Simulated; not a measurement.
# Data sheet: Ca (DFT)

Ca:
```xyz
1
Lattice="0.0000 2.7174 2.7174 2.7174 0.0000 2.7174 2.7174 2.7174 0.0000" Properties=species:S:1:pos:R:3 pbc="T T T"
Ca     0.0000     0.0000     0.0000
```

Space group Fm-3m (No. 225), fcc (Cu type); conventional cell a = b = c = 5.435 Å, α = β = γ = 90.00°.

Method: the unnamed program at the PBE+D3(BJ) level (PAW). Geometry: relaxed at this level of theory. Other levels are named where they apply.

Cell and energy:

- Volume per atom: 40.13 Å³
- Density: 1.66 g/cm³

Electronic structure:

- Electronic character: metallic (no gap)
- Density of states at the Fermi level: 1.5 states/eV per atom (mean over ±0.08 eV)

Mechanics:

- Bulk modulus (Birch–Murnaghan fit) = 18.3 GPa
- Pressure derivative B′ = 3.0
- Elastic constants (relaxed ions, GPa) = C11 = 23.3, C12 = 16.2, C44 = 16.9
- Mechanical stability = stable (all eigenvalues of C positive)
- Hill bulk and shear moduli = 18.5 and 9.2 GPa
- Young's modulus = 23.6 GPa
- Poisson's ratio = 0.29
- Debye temperature from the elastic constants = 228 K

Measured values beside these (the calculation is for a static lattice, so differences also hold thermal and zero-point effects unless the basis says static lattice):

| quantity | measured | PBE+D3(BJ) | basis and source |
|---|---|---|---|
| a (Å) | 5.553 | 5.435 | static lattice; 0 K; as given in Gábor I. Csonka, John P. Perdew, Adrienn Ruzsinszky et al., Physical Review B (2009), arXiv:0903.4037 |
| B₀ (GPa) | 18.6 | 18.3 | static lattice; 0 K; corrected for temperature and zero-point phonon effects; sources disagree; as given in H. Levämäki, M. P. J. Punkkinen, K. Kokko et al., Physical Review B (2014), arXiv:1402.3671 |
| C44 (GPa) | 16.0 | 16.9 | temperature not stated; as given in Travis E. Jones, Mark E. Eberhart, Dennis P. Clougherty, Physical Review Letters (2010), arXiv:1012.0803 |

The PBE+D3(BJ) relaxation kept the symmetry of its start. The pairwise dispersion correction was not fitted to metals. As this level gives no gap, shear constants depend on the k-mesh and smearing (Fermi–Dirac, 0.1 eV here).

Potentials: the earlier of the program's two PAW sets.
